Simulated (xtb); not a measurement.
xtb input (GFN2-xTB):

```bash
xtb mol.xyz --gfn 2 --sp --chrg -1 --uhf 0
```
mol.xyz:
```
2

S     -0.00000000    -0.00000000    -0.07936290
H      0.00000000     0.00000000     1.26980637
```

Output:

```
-----------------------------------------------------------
     |                   =====================                   |
     |                           x T B                           |
     |                   =====================                   |
     |                         S. Grimme                         |
     |          Mulliken Center for Theoretical Chemistry        |
     |                    University of Bonn                     |
      -----------------------------------------------------------

   xtb is free software: you can redistribute it and/or modify it under
   the terms of the GNU Lesser General Public License as published by
   the Free Software Foundation, either version 3 of the License, or
   (at your option) any later version.

   xtb is distributed in the hope that it will be useful,
   but WITHOUT ANY WARRANTY; without even the implied warranty of
   MERCHANTABILITY or FITNESS FOR A PARTICULAR PURPOSE.  See the
   GNU Lesser General Public License for more details.

   Cite this work as:
   * C. Bannwarth, E. Caldeweyher, S. Ehlert, A. Hansen, P. Pracht,
     J. Seibert, S. Spicher, S. Grimme, WIREs Comput. Mol. Sci., 2020, 11,
     e01493. DOI: 10.1002/wcms.1493

   for GFN2-xTB:
   * C. Bannwarth, S. Ehlert and S. Grimme., J. Chem. Theory Comput., 2019,
     15, 1652-1671. DOI: 10.1021/acs.jctc.8b01176
   for GFN1-xTB:
   * S. Grimme, C. Bannwarth, P. Shushkov, J. Chem. Theory Comput., 2017,
     13, 1989-2009. DOI: 10.1021/acs.jctc.7b00118
   for GFN0-xTB:
   * P. Pracht, E. Caldeweyher, S. Ehlert, S. Grimme, ChemRxiv, 2019, preprint.
     DOI: 10.26434/chemrxiv.8326202.v1
   for GFN-FF:
   * S. Spicher and S. Grimme, Angew. Chem. Int. Ed., 2020, 59, 15665-15673.
     DOI: 10.1002/anie.202004239

   for ALPB and GBSA implicit solvation:
   * S. Ehlert, M. Stahn, S. Spicher, S. Grimme, J. Chem. Theory Comput.,
     2021, 17, 4250-4261. DOI: 10.1021/acs.jctc.1c00471

   for ddCOSMO and CPCM-X implicit solvation:
   * M. Stahn, S. Ehlert, S. Grimme, J. Phys. Chem. A,
     2023, XX, XXXX-XXXX. DOI: 10.1021/acs.jpca.3c04382

   for DFT-D4:
   * E. Caldeweyher, C. Bannwarth and S. Grimme, J. Chem. Phys., 2017,
     147, 034112. DOI: 10.1063/1.4993215
   * E. Caldeweyher, S. Ehlert, A. Hansen, H. Neugebauer, S. Spicher,
     C. Bannwarth and S. Grimme, J. Chem. Phys., 2019, 150, 154122.
     DOI: 10.1063/1.5090222
   * E. Caldeweyher, J.-M. Mewes, S. Ehlert and S. Grimme, Phys. Chem. Chem. Phys.
     2020, 22, 8499-8512. DOI: 10.1039/D0CP00502A

   for sTDA-xTB:
   * S. Grimme and C. Bannwarth, J. Chem. Phys., 2016, 145, 054103.
     DOI: 10.1063/1.4959605

   in the mass-spec context:
   * V. Asgeirsson, C. Bauer and S. Grimme, Chem. Sci., 2017, 8, 4879.
     DOI: 10.1039/c7sc00601b
   * J. Koopman and S. Grimme, ACS Omega 2019, 4, 12, 15120-15133.
     DOI: 10.1021/acsomega.9b02011

   for metadynamics refer to:
   * S. Grimme, J. Chem. Theory Comput., 2019, 155, 2847-2862
     DOI: 10.1021/acs.jctc.9b00143

   for SPH calculations refer to:
   * S. Spicher and S. Grimme, J. Chem. Theory Comput., 2021, 17, 1701-1714
     DOI: 10.1021/acs.jctc.0c01306

   for ONIOM refer to:
   * C. Plett, A. Katbashev, S. Ehlert, S. Grimme, M. Bursch,
     Phys. Chem. Chem. Phys., 2023, 25, 17860-17868. DOI: 10.1039/D3CP02178E

   for DIPRO refer to:
   * J. Kohn, N. Gildemeister, S. Grimme, D. Fazzi, A. Hansen,
     J. Chem. Phys., 2023, just accepted.

   for PTB refer to:
   * S. Grimme, M. Mueller, A. Hansen, J. Chem. Phys., 2023, 158, 124111.
     DOI: 10.1063/5.0137838

   with help from (in alphabetical order)
   P. Atkinson, C. Bannwarth, F. Bohle, G. Brandenburg, E. Caldeweyher
   M. Checinski, S. Dohm, S. Ehlert, S. Ehrlich, I. Gerasimov, C. Hölzer
   A. Katbashev, J. Kohn, J. Koopman, C. Lavigne, S. Lehtola, F. März, M. Müller,
   F. Musil, H. Neugebauer, J. Pisarek, C. Plett, P. Pracht, F. Pultar,
   J. Seibert, P. Shushkov, S. Spicher, M. Stahn, M. Steiner, T. Strunk,
   J. Stückrath, T. Rose, and J. Unsleber

   ID    Z sym.   atoms
    1   16 S      1
    2    1 H      2

           -------------------------------------------------
          |                Calculation Setup                |
           -------------------------------------------------

           -------------------------------------------------
          |                 G F N 2 - x T B                 |
           -------------------------------------------------

        Reference                      10.1021/acs.jctc.8b01176
      * Hamiltonian:
        H0-scaling (s, p, d)           1.850000    2.230000    2.230000
        zeta-weighting                 0.500000
      * Dispersion:
        s8                             2.700000
        a1                             0.520000
        a2                             5.000000
        s9                             5.000000
      * Repulsion:
        kExp                           1.500000    1.000000
        rExp                           1.000000
      * Coulomb:
        alpha                          2.000000
        third order                    shell-resolved
        anisotropic                    true
        a3                             3.000000
        a5                             4.000000
        cn-shift                       1.200000
        cn-exp                         4.000000
        max-rad                        5.000000

          ...................................................
          :                      SETUP                      :
          :.................................................:
          :  # basis functions                  11          :
          :  # atomic orbitals                  10          :
          :  # shells                            4          :
          :  # electrons                         8          :
          :  max. iterations                   250          :
          :  Hamiltonian                  GFN2-xTB          :
          :  restarted?                      false          :
          :  GBSA solvation                  false          :
          :  PC potential                    false          :
          :  electronic temp.          300.0000000     K    :
          :  accuracy                    1.0000000          :
          :  -> integral cutoff          0.2500000E+02      :
          :  -> integral neglect         0.1000000E-07      :
          :  -> SCF convergence          0.1000000E-05 Eh   :
          :  -> wf. convergence          0.1000000E-03 e    :
          :  Broyden damping             0.4000000          :
          :  net charge                         -1          :
          :  unpaired electrons                  0          :
          ...................................................

 iter      E             dE          RMSdq      gap      omega  full diag
   1     -3.9561902 -0.395619E+01  0.797E+00    5.90       0.0  T
   2     -3.9577271 -0.153693E-02  0.445E+00    5.51       1.0  T
   3     -3.9581541 -0.427009E-03  0.376E-01    5.05       1.0  T
   4     -3.9581837 -0.296456E-04  0.194E-01    5.09       1.0  T
   5     -3.9581832  0.554205E-06  0.120E-01    5.08       1.0  T
   6     -3.9581853 -0.207077E-05  0.352E-02    5.09       2.0  T
   7     -3.9581854 -0.159353E-06  0.237E-03    5.09      29.9  T
   8     -3.9581854 -0.659892E-09  0.774E-04    5.09      91.3  T
   9     -3.9581854 -0.119186E-09  0.616E-06    5.09   11475.0  T

   *** convergence criteria satisfied after 9 iterations ***

         #    Occupation            Energy/Eh            Energy/eV
      -------------------------------------------------------------
         1        2.0000           -0.4153504             -11.3023
         2        2.0000           -0.2107082              -5.7337
         3        2.0000           -0.0814951              -2.2176
         4        2.0000           -0.0814951              -2.2176 (HOMO)
         5                          0.1054656               2.8699 (LUMO)
         6                          0.2488444               6.7714
         7                          0.2488444               6.7714
         8                          0.2678540               7.2887
         9                          0.2678540               7.2887
        10                          0.6749886              18.3674
      -------------------------------------------------------------
                  HL-Gap            0.1869607 Eh            5.0875 eV
             Fermi-level            0.0119853 Eh            0.3261 eV

 SCC (total)                   0 d,  0 h,  0 min,  0.003 sec
 SCC setup                      ...        0 min,  0.000 sec (  7.652%)
 Dispersion                     ...        0 min,  0.000 sec (  1.536%)
 classical contributions        ...        0 min,  0.000 sec (  1.235%)
 integral evaluation            ...        0 min,  0.000 sec ( 11.878%)
 iterations                     ...        0 min,  0.002 sec ( 62.816%)
 molecular gradient             ...        0 min,  0.000 sec (  8.663%)
 printout                       ...        0 min,  0.000 sec (  5.418%)

         :::::::::::::::::::::::::::::::::::::::::::::::::::::
         ::                     SUMMARY                     ::
         :::::::::::::::::::::::::::::::::::::::::::::::::::::
         :: total energy              -3.949982355400 Eh    ::
         :: gradient norm              0.006653607065 Eh/a0 ::
         :: HOMO-LUMO gap              5.087459311039 eV    ::
         ::.................................................::
         :: SCC energy                -3.958185421252 Eh    ::
         :: -> isotropic ES            0.162115256679 Eh    ::
         :: -> anisotropic ES         -0.001211480562 Eh    ::
         :: -> anisotropic XC          0.002990895504 Eh    ::
         :: -> dispersion             -0.000246918718 Eh    ::
         :: repulsion energy           0.008203065852 Eh    ::
         :: add. restraining           0.000000000000 Eh    ::
         :: total charge              -1.000000000000 e     ::
         :::::::::::::::::::::::::::::::::::::::::::::::::::::

           -------------------------------------------------
          |                Property Printout                |
           -------------------------------------------------

    * Orbital Energies and Occupations

         #    Occupation            Energy/Eh            Energy/eV
      -------------------------------------------------------------
         1        2.0000           -0.4153504             -11.3023
         2        2.0000           -0.2107082              -5.7337
         3        2.0000           -0.0814951              -2.2176
         4        2.0000           -0.0814951              -2.2176 (HOMO)
         5                          0.1054656               2.8699 (LUMO)
         6                          0.2488444               6.7714
         7                          0.2488444               6.7714
         8                          0.2678540               7.2887
         9                          0.2678540               7.2887
        10                          0.6749886              18.3674
      -------------------------------------------------------------
                  HL-Gap            0.1869607 Eh            5.0875 eV
             Fermi-level            0.0119853 Eh            0.3261 eV

     #   Z          covCN         q      C6AA      α(0)
     1  16 S        0.922    -1.040   190.751    23.361
     2   1 H        0.922     0.040     2.448     2.447

 Mol. C6AA /au·bohr⁶  :        236.331581
 Mol. C8AA /au·bohr⁸  :      10424.379551
 Mol. α(0) /au        :         25.807418

Wiberg/Mayer (AO) data.
largest (>0.10) Wiberg bond orders for each atom

 ---------------------------------------------------------------------------
     #   Z sym  total        # sym  WBO       # sym  WBO       # sym  WBO
Note: The following floating-point exceptions are signalling: IEEE_DENORMAL
normal termination of xtb
 ---------------------------------------------------------------------------
     1  16 S    0.998 --     2 H    0.998
     2   1 H    0.998 --     1 S    0.998
 ---------------------------------------------------------------------------

Topologies differ in total number of bonds
Writing topology from bond orders to xtbtopo.mol

molecular dipole:
                 x           y           z       tot (Debye)
 q only:        0.000       0.000       0.252
   full:        0.000       0.000       0.442       1.125
molecular quadrupole (traceless):
                xx          xy          yy          xz          yz          zz
 q only:       -0.104       0.000      -0.104       0.000       0.000       0.208
  q+dip:       -0.213       0.000      -0.213      -0.000      -0.000       0.426
   full:       -0.659       0.000      -0.659      -0.000      -0.000       1.319

           -------------------------------------------------
          | TOTAL ENERGY               -3.949982355400 Eh   |
          | GRADIENT NORM               0.006653607065 Eh/α |
          | HOMO-LUMO GAP               5.087459311039 eV   |
           -------------------------------------------------

------------------------------------------------------------------------
------------------------------------------------------------------------
 total:
 SCF:
```
